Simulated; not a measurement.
System: chalcopyrite AgGaSe₂. Method: RPBE (plane waves, PAW).

Settings: plane-wave cutoff 520 eV, 8×8×8 k mesh, Fermi–Dirac smearing 0.01 eV, no spin polarisation, scalar-relativistic PAW data made under PBE.

Shape and atoms are relaxed at each volume.

The direct gap at Γ against volume; x = 100 ln(V/26.865 Å³). One gap is withheld.

| V (Å³/atom) | x | gap (eV) |
|---|---|---|
| 25.790 | -4.08 | 0.364 |
| 26.328 | -2.02 | 0.319 |
| 26.865 | 0.00 | 0.280 |
| 27.402 | 1.98 | 0.243 |
| 27.939 | 3.92 | ? |

Q: Fit a straight line to the rows shown, give the volume deformation potential and predict the withheld gap.

A: Means of the 4 rows: x̄ = -1.030, ȳ = 0.3015 eV. Σ(x − x̄)(y − ȳ) = -0.4062 and Σ(x − x̄)² = 20.404, so the slope is -0.0199 eV per unit of x, and dE_g/d ln V = -2.0 eV. At x = 3.92: 0.3015 + (-0.0199) × (3.92 − (-1.030)) = 0.203 eV. The run gives 0.209 eV, 0.006 eV above the line, as the curve bends the same way over all rows.

Measured, for comparison: band gap 1.83 eV (temperature not stated, not corrected to a static lattice, direct or pseudo-direct at Γ; as tabulated in Ghosh et al. (2024), arXiv:2401.16805).

Spin–orbit coupling is not included; it would narrow these gaps somewhat.

Note: the relaxed cell is about a tenth larger in volume than the published one. RPBE is known to make solids too large, and by the table a larger volume lowers the gap further.
